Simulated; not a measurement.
**BaF2: computed property card**

BaF₂:
```xyz
3
Lattice="0.0000 3.1036 3.1036 3.1036 0.0000 3.1036 3.1036 3.1036 0.0000" Properties=species:S:1:pos:R:3 pbc="T T T"
Ba     0.0000     0.0000     0.0000
F      1.5518     1.5518     1.5518
F      4.6553     4.6553     4.6553
```

Space group Fm-3m (No. 225), fluorite; conventional cell a = 6.2071 Å, b = 6.2071 Å, c = 6.2071 Å, α = 90.00°, β = 90.00°, γ = 90.00°.

Method: plane-wave PAW HSE06. The cell and atoms are relaxed at this level. Other levels are named where they apply.

Cell and energy:

- Volume per atom: 19.93 Å³
- Density: 4.87 g/cm³

Electronic structure:

- Band gap: 8.74 eV (indirect)
- Valence-band maximum: on the K–Γ line, 39 % of the way from K
- Conduction-band minimum: at Γ
- Smallest direct gap on the standard path: 8.84 eV
- Gap with spin–orbit coupling: 8.72 eV (at the special points and the edges found without it)

Mechanics:

- Bulk modulus (Birch–Murnaghan fit): 57.5 GPa
- Pressure derivative B′: 4.8

Charges:

- Bader charges = Ba +1.74, F -0.87 e

Measured values beside these (the calculation is for a static lattice, so differences also hold thermal and zero-point effects unless the basis says static lattice):

| quantity | measured | HSE06 | basis and source |
|---|---|---|---|
| gap (eV) | 10.50 | 8.74 (8.72 with spin–orbit coupling) | temperature not stated; as given in Andrés Aguado, Andrés Ayuela, José M. López et al., Journal of the Physical Society of Japan (1999), arXiv:cond-mat/9901145 |
| B₀ (GPa) | 57.0 | 57.5 | temperature not stated; as given in On the Morphology of Group II Metal Fluoride Nanocrystals at Finite Temperature and Partial Pressure of HF, PMC6154342 |

The HSE06 relaxation kept the symmetry of its start. The hybrid was solved on a coarse mesh, the path and, where they were found, the r²SCAN edge points; its band edges are the extreme levels among these. Spin–orbit coupling is left out wherever it is not named.

Potentials: the earlier of the program's two PAW sets. The files were generated under PBE; for other functionals the program regenerates the frozen cores, and for LDA and PBEsol the local potential too.
